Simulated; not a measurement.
# CH2Si (singlet): correlated methods under varied settings

What do other methods and options give for CH2Si (singlet) at this geometry, and how long do they take?

Program: an electronic-structure code, Gaussian basis. Level of theory: the settings change from run to run. These are calculated values, not measurements.

15 further runs of the same task are left out: 7 that didn't finish, 8 set aside as unsound or not needed.

### Step 1. What is computed

The geometry is a PBE0/def2-TZVP stationary point (not a proven minimum).

4 atoms, charge 0, spin multiplicity 1.

Atoms are counted from 1 here; the program's logs count them from 0.

Bond lengths: Si1–C2 1.775 Å, Si1–H3 1.482 Å, Si1–H4 1.482 Å. Angles: C2–Si1–H3 120.9°, C2–Si1–H4 120.9°, H3–Si1–H4 118.2°.

### Step 2. CCSD(T) on RHF/6-31G

File in.yaml:

```yaml
crystal:
  periodic: [false, false, false]
  atoms:
    - {symbol: Si, position_ang: [0.000000, 0.000000, 0.469659]}
    - {symbol: C, position_ang: [0.000000, 0.000000, -1.304890]}
    - {symbol: H, position_ang: [0.000000, 1.271280, 1.231239]}
    - {symbol: H, position_ang: [0.000000, -1.271280, 1.231239]}
basis:
  gaussian: {orbitals: 6-31G}
magnetization: {spin_polarized: false}
correlation: {method: ccsd_t, electrons: outside_noble_gas}
```

Command:

```sh
> dft run in.yaml --threads 1 --pin off --events-out ev --progress --plain --max-ram 2393MiB
```

Output, shortened:

```text
Functional definition: HF
  name "HF"
  cite "Fock, Z. Phys. 61, 126 (1930) doi:10.1007/BF01340294"
  parent pbe
[...]
331 factors; integrals over basis functions are off by at most 2.0e-4 eV
[...]
mean field -8916.29363587 eV, -327.6677474374 hartree, gradient 5.8e-6 eV, S^2 0.000000; 1 other end points of the search recorded, 0 dependent functions left out; unrestricted orbitals would lower it
determinant -8916.29363587 eV, -327.6677474374 hartree, with singles and doubles -8920.70546225 eV, -327.8298790663 hartree
determinant -8913.00954715 eV, -327.5470594030 hartree, with singles and doubles -8916.73941112 eV, -327.6841293756 hartree
6 core orbitals not correlated: weight in the atoms' cores, before any rotation towards them, 1.000 or more for the frozen orbitals, at most 0.000 for the correlated occupied ones
reference -8916.29363587 eV, -327.6677474374 hartree; 5, 5 occupied and 15, 15 virtual orbitals, 331 factors
second order -3.48512816 eV of doubles, -0.00000000 eV of singles
cycle   1  -4.41177384 eV  change    5.3e-5 eV  update   1.8e-3
[...]
cycle   7  -4.41259401 eV  change    6.0e-7 eV  update   7.1e-6
perturbative correction -0.14198519 eV, -0.0052178597 hartree
Total energy: -8920.84821507 eV, -327.8351251359 hartree
```

Run time: 0.39 s. Hardware: 1 thread of Arm Neoverse V1, shared host.

From the report: correlation -4.5546 eV; T1 0.019; largest double amplitude 0.20.

### Step 3. NEVPT2(6,5)/STO-3G

Changes to in.yaml since step 2:

```diff
@@ -8,4 +8,3 @@
 basis:
-  gaussian: {orbitals: 6-31G}
-magnetization: {spin_polarized: false}
-correlation: {method: ccsd_t, electrons: outside_noble_gas}
+  gaussian: {orbitals: STO-3G}
+correlation: {method: sc_nevpt2, electrons: outside_noble_gas, active_space: {window: {electrons: 6, orbitals: 5}, states: [{multiplicity: 1, weights: [1, 1, 1]}, {multiplicity: 3, weights: [1]}], root: 2}}
```

Launched as before.

Output, shortened:

```text
Functional definition: HF
  name "HF"
  cite "Fock, Z. Phys. 61, 126 (1930) doi:10.1007/BF01340294"
  parent pbe
[...]
268 factors; integrals over basis functions are off by at most 3.2e-8 eV
[...]
mean field -8813.44778540 eV, -323.8882321441 hartree, gradient 7.4e-6 eV, S^2 0.000000; 0 other end points of the search recorded, 0 dependent functions left out; unrestricted orbitals would lower it
reference -8813.44778540 eV, -323.8882321441 hartree; 11, 11 occupied and 5, 5 virtual orbitals, 268 factors
state -8815.50689137 eV, -323.9639028927 hartree
state -8814.16928151 eV, -323.9147466368 hartree
state -8812.66789172 eV, -323.8595715798 hartree
state -8815.50689137 eV, -323.9639028927 hartree; corrected -8816.90357905 eV, -324.0152302182 hartree
state -8814.16928151 eV, -323.9147466368 hartree; corrected -8815.47619074 eV, -323.9627746653 hartree
state -8812.66789172 eV, -323.8595715798 hartree; corrected -8814.10522621 eV, -323.9123926481 hartree
state -8815.68410178 eV, -323.9704152552 hartree
state -8815.68410178 eV, -323.9704152552 hartree; corrected -8817.00173266 eV, -324.0188372969 hartree
Total energy: -8814.10522621 eV, -323.9123926481 hartree
```

Run time: 0.21 s. Hardware: 1 thread of Arm Neoverse V1, shared host.

From the report: 28 determinants; active occupations (of the averaged states) 1.98, 1.54, 1.49, 0.77, 0.23.

### Step 4. CCSD on UHF/def2-SVP

File in.yaml:

```yaml
crystal:
  periodic: [false, false, false]
  atoms:
    - {symbol: Si, position_ang: [0.000000, 0.000000, 0.469659]}
    - {symbol: C, position_ang: [0.000000, 0.000000, -1.304890]}
    - {symbol: H, position_ang: [0.000000, 1.271280, 1.231239]}
    - {symbol: H, position_ang: [0.000000, -1.271280, 1.231239]}
basis:
  gaussian: {orbitals: def2-SVP}
magnetization: {spin_polarized: true, initial_magnetization: 0}
correlation: {method: ccsd, electrons: outside_noble_gas}
```

Same command.

Output, shortened:

```text
Functional definition: HF
  name "HF"
  cite "Fock, Z. Phys. 61, 126 (1930) doi:10.1007/BF01340294"
  parent pbe
[...]
414 factors; integrals over basis functions are off by at most 1.1e-3 eV
[...]
mean field -8915.47763546 eV, -327.6377599755 hartree, gradient 1.5e-6 eV, S^2 1.156911; 30 other end points of the search recorded, 0 dependent functions left out
determinant -8915.47763546 eV, -327.6377599755 hartree, with singles and doubles -8921.25146898 eV, -327.8499444436 hartree
determinant -8915.21310249 eV, -327.6280385680 hartree, with singles and doubles -8920.67728100 eV, -327.8288434247 hartree
determinant -8915.12012201 eV, -327.6246215984 hartree, with singles and doubles -8920.68374660 eV, -327.8290810311 hartree
determinant -8914.67896450 eV, -327.6084093588 hartree, with singles and doubles -8920.62528023 eV, -327.8269324315 hartree
[...]
determinant -8915.04090432 eV, -327.6217104019 hartree, with singles and doubles -8921.24807898 eV, -327.8498198633 hartree
determinant -8915.47763546 eV, -327.6377599755 hartree, with singles and doubles -8921.28306063 eV, -327.8511054151 hartree
determinant -8915.04090432 eV, -327.6217104019 hartree, with singles and doubles -8921.26930418 eV, -327.8505998751 hartree
determinant -8914.86770060 eV, -327.6153452828 hartree, with singles and doubles -8921.29313939 eV, -327.8514758028 hartree
determinant -8914.86770060 eV, -327.6153452828 hartree, with singles and doubles -8921.29485777 eV, -327.8515389521 hartree
6 core orbitals not correlated: weight in the atoms' cores, before any rotation towards them, 1.000 or more for the frozen orbitals, at most 0.000 for the correlated occupied ones
reference -8915.47763546 eV, -327.6377599755 hartree; 5, 5 occupied and 31, 31 virtual orbitals, 414 factors
second order -4.33908104 eV of doubles, -0.00000000 eV of singles
cycle   1  -5.80542588 eV  change   -7.2e-7 eV  update   3.7e-6
Total energy: -8921.28306135 eV, -327.8511054416 hartree
```

Wall time 10 s (1 thread of Arm Neoverse V1, shared host).

From the report: ⟨S²⟩ of the determinant 1.157 (pure singlet: 0.00); correlation -5.8054 eV; T1 0.090; largest double amplitude 0.20. The determinant is far from a pure spin state, so its energy mixes those of several spin states (harmless only where they are near-degenerate, as at dissociation).

### Step 5. HF/STO-3G

Changes to in.yaml since step 4:

```diff
@@ -8,4 +8,5 @@
 basis:
-  gaussian: {orbitals: def2-SVP}
-magnetization: {spin_polarized: true, initial_magnetization: 0}
-correlation: {method: ccsd, electrons: outside_noble_gas}
+  gaussian: {orbitals: STO-3G}
+magnetization: {spin_polarized: false}
+hamiltonian: {xc: hf}
+output: {forces: true, orbitals: {seedname: orbitals}}
```

Launched as before.

Output, shortened:

```text
Functional definition: HF
  name "HF"
  cite "Fock, Z. Phys. 61, 126 (1930) doi:10.1007/BF01340294"
  parent pbe
[...]
182 factors; integrals over basis functions are off by at most 2.9e-5 eV
[...]
mean field -8813.44771806 eV, -323.8882296692 hartree, gradient 6.4e-6 eV, S^2 0.000000; 0 other end points of the search recorded, 0 dependent functions left out
[...]
reference -8813.44771806 eV, -323.8882296692 hartree; 11, 11 occupied and 5, 5 virtual orbitals, 182 factors
Total energy: -8813.44771806 eV, -323.8882296692 hartree
Atom 0 at     0.000000     0.000000     0.469659 Å, force    -0.000000    -0.000000    -0.799186 eV/Å
Atom 1 at     0.000000     0.000000    -1.304890 Å, force     0.000000    -0.000000     2.209016 eV/Å
Atom 2 at     0.000000     1.271280     1.231239 Å, force    -0.000000    -1.474233    -0.704915 eV/Å
Atom 3 at     0.000000    -1.271280     1.231239 Å, force    -0.000000     1.474233    -0.704915 eV/Å
Dipole moment:    -0.000000    -0.000000     0.412218 e Å
```

Wall time 0.12 s (1 thread of Arm Neoverse V1, shared host).

### Step 6. CCSDT(Q)/B on RHF/cc-pVDZ

Changes to in.yaml since step 5:

```diff
@@ -8,5 +8,6 @@
 basis:
-  gaussian: {orbitals: STO-3G}
+  gaussian: {orbitals: cc-pVDZ}
 magnetization: {spin_polarized: false}
-hamiltonian: {xc: hf}
-output: {forces: true, orbitals: {seedname: orbitals}}
+correlation: {method: ccsdt_q_b, electrons: outside_noble_gas, diis_vectors: 4}
+accuracy: high
+scf: {lower_state_search: off}
```

The command is unchanged.

Output, shortened:

```text
Functional definition: HF
  name "HF"
  cite "Fock, Z. Phys. 61, 126 (1930) doi:10.1007/BF01340294"
  parent pbe
[...]
900 factors; integrals over basis functions are off by at most 3.7e-9 eV
[...]
mean field -8918.41581218 eV, -327.7457359781 hartree, gradient 3.1e-8 eV, S^2 0.000000; 0 other end points of the search recorded, 0 dependent functions left out
6 core orbitals not correlated: weight in the atoms' cores, before any rotation towards them, 1.000 or more for the frozen orbitals, at most 0.000 for the correlated occupied ones
reference -8918.41581218 eV, -327.7457359781 hartree; 5, 5 occupied and 31, 31 virtual orbitals, 900 factors
second order -5.35696807 eV of doubles, -0.00000000 eV of singles
cycle   1  -6.05611119 eV  change   -7.0e-1 eV  update   1.0e-1
[...]
cycle  40  -6.82590570 eV  change   4.2e-10 eV  update   1.1e-9
perturbative correction -0.02332471 eV, -0.0008571673 hartree
Total energy: -8925.26504259 eV, -327.9974405531 hartree
Checks for a lower state left out: stability, starts, cluster_reference, orbital_swaps, neighbouring_geometries, increment
```

It took 8 s on 1 thread of Arm Neoverse V1, shared host; peak memory 0.25 GiB.

From the report: correlation -6.8492 eV; T1 0.026; largest double amplitude 0.19.

### Step 7. NEVPT2(2,2)/STO-3G

Changes to in.yaml since step 6:

```diff
@@ -8,6 +8,4 @@
 basis:
-  gaussian: {orbitals: cc-pVDZ}
-magnetization: {spin_polarized: false}
-correlation: {method: ccsdt_q_b, electrons: outside_noble_gas, diis_vectors: 4}
-accuracy: high
+  gaussian: {orbitals: STO-3G}
+correlation: {method: sc_nevpt2, electrons: outside_noble_gas, active_space: {window: {electrons: 2, orbitals: 2}}}
 scf: {lower_state_search: off}
```

Same command.

Output, shortened:

```text
Functional definition: HF
  name "HF"
  cite "Fock, Z. Phys. 61, 126 (1930) doi:10.1007/BF01340294"
  parent pbe
[...]
182 factors; integrals over basis functions are off by at most 2.9e-5 eV
[...]
mean field -8813.44771806 eV, -323.8882296692 hartree, gradient 5.1e-6 eV, S^2 0.000000; 0 other end points of the search recorded, 0 dependent functions left out
reference -8813.44771806 eV, -323.8882296692 hartree; 11, 11 occupied and 5, 5 virtual orbitals, 182 factors
state -8814.90370881 eV, -323.9417363423 hartree
state -8814.90370881 eV, -323.9417363423 hartree; corrected -8816.65636496 eV, -324.0061452680 hartree
Total energy: -8816.65636496 eV, -324.0061452680 hartree
Checks for a lower state left out: stability, starts, cluster_reference, orbital_swaps, neighbouring_geometries, increment
```

It took 0.12 s on 1 thread of Arm Neoverse V1, shared host.

From the report: 4 determinants; active occupations 1.79, 0.21.

### Step 8. BCCD on UHF/def2-SVP

Changes to in.yaml since step 7:

```diff
@@ -8,4 +8,5 @@
 basis:
-  gaussian: {orbitals: STO-3G}
-correlation: {method: sc_nevpt2, electrons: outside_noble_gas, active_space: {window: {electrons: 2, orbitals: 2}}}
-scf: {lower_state_search: off}
+  gaussian: {orbitals: def2-SVP}
+magnetization: {spin_polarized: true, initial_magnetization: 0}
+correlation: {method: bccd, electrons: outside_noble_gas}
+scf: {lower_state_search: light}
```

Same command.

Output, shortened:

```text
Functional definition: HF
  name "HF"
  cite "Fock, Z. Phys. 61, 126 (1930) doi:10.1007/BF01340294"
  parent pbe
[...]
414 factors; integrals over basis functions are off by at most 1.1e-3 eV
[...]
mean field -8915.47763546 eV, -327.6377599755 hartree, gradient 1.5e-6 eV, S^2 1.156911; 30 other end points of the search recorded, 0 dependent functions left out
determinant -8915.47763546 eV, -327.6377599755 hartree, with singles and doubles -8921.25146898 eV, -327.8499444436 hartree
determinant -8915.21310249 eV, -327.6280385680 hartree, with singles and doubles -8920.67728100 eV, -327.8288434247 hartree
determinant -8915.12012201 eV, -327.6246215984 hartree, with singles and doubles -8920.68374660 eV, -327.8290810311 hartree
determinant -8914.67896450 eV, -327.6084093588 hartree, with singles and doubles -8920.62528023 eV, -327.8269324315 hartree
[...]
determinant -8913.31280848 eV, -327.5582040514 hartree, with singles and doubles -8918.87588527 eV, -327.7626433524 hartree
determinant -8913.13031746 eV, -327.5514976301 hartree, with singles and doubles -8918.06334244 eV, -327.7327829541 hartree
determinant -8913.09341678 eV, -327.5501415551 hartree, with singles and doubles -8918.74945229 eV, -327.7579970263 hartree
determinant -8912.18945432 eV, -327.5169215474 hartree, with singles and doubles -8918.16448577 eV, -327.7364999029 hartree
6 core orbitals not correlated: weight in the atoms' cores, before any rotation towards them, 1.000 or more for the frozen orbitals, at most 0.000 for the correlated occupied ones
reference -8915.47763546 eV, -327.6377599755 hartree; 5, 5 occupied and 31, 31 virtual orbitals, 414 factors
second order -4.33908104 eV of doubles, -0.00000000 eV of singles
cycle   1  -5.82454986 eV  change   -5.1e-2 eV  update   5.4e-2
[...]
cycle  24  -5.81144861 eV  change    7.1e-7 eV  update   2.0e-6
Total energy: -8921.28908408 eV, -327.8513267729 hartree
```

It took 9.5 s on 1 thread of Arm Neoverse V1, shared host.

From the report: ⟨S²⟩ of the determinant 1.157 (pure singlet: 0.00); correlation -5.8114 eV; largest double amplitude 0.17. The determinant is far from a pure spin state, so its energy mixes those of several spin states (harmless only where they are near-degenerate, as at dissociation).

### Step 9. CCSDT on RHF/cc-pVDZ

Changes to in.yaml since step 8:

```diff
@@ -8,5 +8,4 @@
 basis:
-  gaussian: {orbitals: def2-SVP}
-magnetization: {spin_polarized: true, initial_magnetization: 0}
-correlation: {method: bccd, electrons: outside_noble_gas}
-scf: {lower_state_search: light}
+  gaussian: {orbitals: cc-pVDZ}
+magnetization: {spin_polarized: false}
+correlation: {method: ccsdt, electrons: outside_noble_gas, diis_vectors: 1}
```

Launched as before.

Output, shortened:

```text
Functional definition: HF
  name "HF"
  cite "Fock, Z. Phys. 61, 126 (1930) doi:10.1007/BF01340294"
  parent pbe
[...]
787 factors; integrals over basis functions are off by at most 2.3e-7 eV
[...]
mean field -8918.41581213 eV, -327.7457359765 hartree, gradient 1.9e-6 eV, S^2 0.000000; 1 other end points of the search recorded, 0 dependent functions left out; unrestricted orbitals would lower it
determinant -8918.41581213 eV, -327.7457359765 hartree, with singles and doubles -8924.92309151 eV, -327.9848740829 hartree
determinant -8915.66956762 eV, -327.6448133520 hartree, with singles and doubles -8921.74896285 eV, -327.8682270063 hartree
6 core orbitals not correlated: weight in the atoms' cores, before any rotation towards them, 1.000 or more for the frozen orbitals, at most 0.000 for the correlated occupied ones
reference -8918.41581213 eV, -327.7457359765 hartree; 5, 5 occupied and 31, 31 virtual orbitals, 787 factors
second order -5.35696807 eV of doubles, -0.00000000 eV of singles
cycle   1  -6.05611125 eV  change   -7.0e-1 eV  update   1.0e-1
[...]
cycle  60  -6.82590501 eV  change   -2.7e-7 eV  update   5.7e-7
Total energy: -8925.24171715 eV, -327.9965833590 hartree
```

Run time: 7.5 s. Hardware: 1 thread of Arm Neoverse V1, shared host.

From the report: correlation -6.8259 eV; T1 0.026; largest double amplitude 0.19.

### Step 10. CCSD(T)/6-31G

Changes to in.yaml since step 9:

```diff
@@ -8,4 +8,5 @@
 basis:
-  gaussian: {orbitals: cc-pVDZ}
-magnetization: {spin_polarized: false}
-correlation: {method: ccsdt, electrons: outside_noble_gas, diis_vectors: 1}
+  gaussian: {orbitals: 6-31G}
+magnetization: {spin_polarized: true, initial_magnetization: 0}
+hamiltonian: {xc: {name: r2SCAN}}
+correlation: {method: ccsd_t, electrons: all}
```

Same command.

Output, shortened:

```text
Functional definition: r2SCAN
  name "r2SCAN"
  cite "Furness, Kaplan, Ning, Perdew & Sun, J. Phys. Chem. Lett. 11, 8208 (2020) doi:10.1021/acs.jpclett.0c02405"
  cite "Furness, Kaplan, Ning, Perdew & Sun, J. Phys. Chem. Lett. 11, 9248 (2020) doi:10.1021/acs.jpclett.0c03077"
  parent r2scan
[...]
331 factors; integrals over basis functions are off by at most 2.0e-4 eV
[...]
mean field -8937.98292639 eV, -328.4648141624 hartree, gradient 2.4e-6 eV, S^2 0.588670; 15 other end points of the search recorded, 0 dependent functions left out
reference -8916.33245417 eV, -327.6691739836 hartree; 11, 11 occupied and 15, 15 virtual orbitals, 331 factors
second order -3.67928197 eV of doubles, -0.25398187 eV of singles
cycle   1  -4.13408308 eV  change   -2.1e-1 eV  update   8.3e-2
[...]
cycle  21  -4.54663975 eV  change    1.2e-5 eV  update   6.5e-6
perturbative correction -0.19188631 eV, -0.0070516918 hartree
WARN: the results are in doubt because among natural orbitals the method converges to other amplitudes
Total energy: -8921.07098023 eV, -327.8433116043 hartree
In doubt: among natural orbitals the method converges to other amplitudes
```

Run time: 14 s. Hardware: 1 thread of Arm Neoverse V1, shared host.

From the report: ⟨S²⟩ of the determinant 0.589 (pure singlet: 0.00); correlation -4.7385 eV; T1 0.021; largest double amplitude 0.21. The determinant is far from a pure spin state, so its energy mixes those of several spin states (harmless only where they are near-degenerate, as at dissociation). The orbitals are Kohn-Sham ones, so correlation energy and T1 don't compare with those on Hartree-Fock orbitals. Mind the lines of doubt at the end of the log.

### Step 11. All runs side by side

Where basis and cores are those of an earlier RCCSDT(Q)/cc-pVDZ run (-8925.2666 eV), and the state is the same kind, the miss against it is given. † marks a result that the program doubts.

| level | correlated | functions | energy (eV) | from RCCSDT(Q) (meV) | time |
| --- | --- | --- | --- | --- | --- |
| CCSD(T) on RHF/6-31G | outside noble gas | 26 | -8920.8482 |  | 0.39 s |
| NEVPT2(6,5)/STO-3G (excited root 2 of an average) | outside noble gas | 16 | -8814.1052 |  | 0.21 s |
| CCSD on UHF/def2-SVP | outside noble gas | 42 | -8921.2831 |  | 10 s |
| HF/STO-3G |  | 16 | -8813.4477 |  | 0.12 s |
| CCSDT(Q)/B on RHF/cc-pVDZ | outside noble gas | 42 | -8925.2650 | 1.6 | 8 s |
| NEVPT2(2,2)/STO-3G | outside noble gas | 16 | -8816.6564 |  | 0.12 s |
| BCCD on UHF/def2-SVP | outside noble gas | 42 | -8921.2891 |  | 9.5 s |
| CCSDT on RHF/cc-pVDZ | outside noble gas | 42 | -8925.2417 | 24.9 | 7.5 s |
| CCSD(T)/6-31G (on r2SCAN orbitals) † | all | 26 | -8921.0710 |  | 14 s |

### Step 12. Outcome

| quantity | value |
| --- | --- |
| runs | 9 |
| quickest | HF/STO-3G, 0.12 s |
| slowest | CCSD(T)/6-31G (on r2SCAN orbitals) †, 14 s |

In words: Total energies in different bases, with other cores or another treatment of relativity can't be set against each other. CCSD(T)/6-31G (on r2SCAN orbitals) † took 113 times as long as HF/STO-3G; the jobs differ in more than the method. Among the correlated runs with a miss given, it spans +2 to +25 meV.
